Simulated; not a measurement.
# BP2H (triplet): geometry optimisation

Aim: relax a generated start of BP2H (triplet) and see which bonds hold.

Program: an electronic-structure code, Gaussian basis. Level of theory: UKS PBE0/def2-TZVP. These are calculated values, not measurements.

## 1. The system as given

4 atoms, charge 0, spin multiplicity 3.

Atoms are counted from 1 here; the program's logs count them from 0.

Bond lengths: B1–P2 1.745 Å, P2–P3 2.027 Å, P2–H4 1.386 Å. Angles: B1–P2–P3 126.8°, B1–P2–H4 112.5°, P3–P2–H4 120.8°.

The start was built by rule and, where that kept it together, relaxed with GFN2-xTB. Sticks and bond lists go by distance. 

## 2. Relaxation

File in.yaml:

```yaml
crystal:
  periodic: [false, false, false]
  atoms:
    - {symbol: B, position_ang: [-2.086781, -0.332563, -0.002439]}
    - {symbol: P, position_ang: [-0.537304, 0.469815, 0.003217]}
    - {symbol: P, position_ang: [1.287015, -0.413954, -0.002781]}
    - {symbol: H, position_ang: [-0.655967, 1.850422, 0.012766]}
basis:
  gaussian: {orbitals: def2-TZVP}
magnetization: {spin_polarized: true, initial_magnetization: 2}
hamiltonian: {xc: pbe0}
relax: {f_tol: 0.004, max_steps: 80}
```

Launch:

```
> dft run in.yaml --threads 1 --pin off --events-out ev --progress --plain --max-ram 2176MiB
```

Output, shortened:

```text
Functional definition: PBE0
  name "PBE0"
  cite "Adamo & Barone, J. Chem. Phys. 110, 6158 (1999) doi:10.1063/1.478522"
  cite "Perdew, Burke & Ernzerhof, Phys. Rev. Lett. 77, 3865 (1996) doi:10.1103/PhysRevLett.77.3865"
  parent pbe
[...]
777 factors; their error is unknown
[...]
mean field -19257.23012397 eV, -707.6901540363 hartree, gradient 2.4e-5 eV, S^2 2.420741; 10 other end points of the search recorded, 0 dependent functions left out
[...]
reference -19257.23015122 eV, -707.6901550379 hartree; 19, 17 occupied and 92, 94 virtual orbitals, 777 factors
relax step   1: F+E_penalty+E_count = -19257.23012397 eV  Δ(F+E_penalty+E_count) = +0.000e0 eV  max|allowed force component| = 2.392e0 eV/Å  Δτ_max = 0.0000 Å  (295 SCF iters, accepted)
[...]
relax step   6: F+E_penalty+E_count = -19257.42485165 eV  Δ(F+E_penalty+E_count) = -7.129e-4 eV  max|allowed force component| = 3.842e-2 eV/Å  Δτ_max = 0.0159 Å  (103 SCF iters, accepted)
[...]
relax step   7: F+E_penalty+E_count = -19257.42489737 eV  Δ(F+E_penalty+E_count) = -4.571e-5 eV  max|allowed force component| = 2.802e-3 eV/Å  Δτ_max = 0.0023 Å  (91 SCF iters, accepted)
777 factors; their error is unknown
[...]
mean field -19257.42489737 eV, -707.6973118268 hartree, gradient 2.6e-5 eV, S^2 2.319355; 12 other end points of the search recorded, 0 dependent functions left out
[...]
reference -19257.42492480 eV, -707.6973128350 hartree; 19, 17 occupied and 92, 94 virtual orbitals, 777 factors
Total energy: -19257.42492480 eV, -707.6973128350 hartree
Atom 0 at    -2.212545    -0.383643    -0.002801 Å, force     0.000703     0.000376     0.000003 eV/Å
Atom 1 at    -0.525248     0.469598     0.003216 Å, force     0.000864    -0.002802    -0.000019 eV/Å
Atom 2 at     1.351256    -0.390125    -0.002612 Å, force    -0.001128     0.000298     0.000002 eV/Å
Atom 3 at    -0.606501     1.877890     0.012959 Å, force    -0.000438     0.002128     0.000015 eV/Å
Dipole moment:     0.290321     0.308586     0.002155 e Å
```

Run time: 86 s. Hardware: 1 thread of Intel Xeon Platinum 8375C at 2.90GHz, shared host; peak memory 0.36 GiB.

Energy and force along the way:

| step | energy from step 1 (eV) | largest force component (eV/Å) |
| --- | --- | --- |
| 1 | 0.0000 | 2.3922 |
| 2 | -0.1267 | 1.3189 |
| 3 | -0.1906 | 0.2550 |
| 4 | -0.1921 | 0.2097 |
| 5 | -0.1940 | 0.0808 |
| 6 | -0.1947 | 0.0384 |
| 7 | -0.1948 | 0.0028 |

Bond lengths before and after, largest changes first:

| bond | before (Å) | after (Å) | change (Å) |
| --- | --- | --- | --- |
| B1–P2 | 1.745 | 1.891 | +0.146 |
| P2–P3 | 2.027 | 2.064 | +0.037 |
| P2–H4 | 1.386 | 1.411 | +0.025 |

Mulliken charges at the end point, from the report:

| atom | value (e) |
| --- | --- |
| B1 | -0.08 |
| P2 | 0.00 |
| P3 | -0.04 |
| H4 | 0.12 |

At the end: Bond lengths: B1–P2 1.891 Å, P2–P3 2.064 Å, P2–H4 1.411 Å. Angles: B1–P2–P3 128.6°, B1–P2–H4 113.5°, P3–P2–H4 117.9°.

## 3. Outcome

| quantity | value |
| --- | --- |
| steps | 7 |
| energy gained | 0.195 eV |
| shift from the start (rms) | 0.081 Å |
| total energy | -19257.4249 eV |
| dipole moment | 2.04 D |
| ⟨S²⟩ | 2.319 |

What this shows: The bonds of the start are those of the end. B1–P2 went from 1.745 to 1.891 Å. The determinant is spin-contaminated (excess 0.32). No vibrations were run, so this is a stationary point, not a proven minimum, and this spin need not be the ground state's.
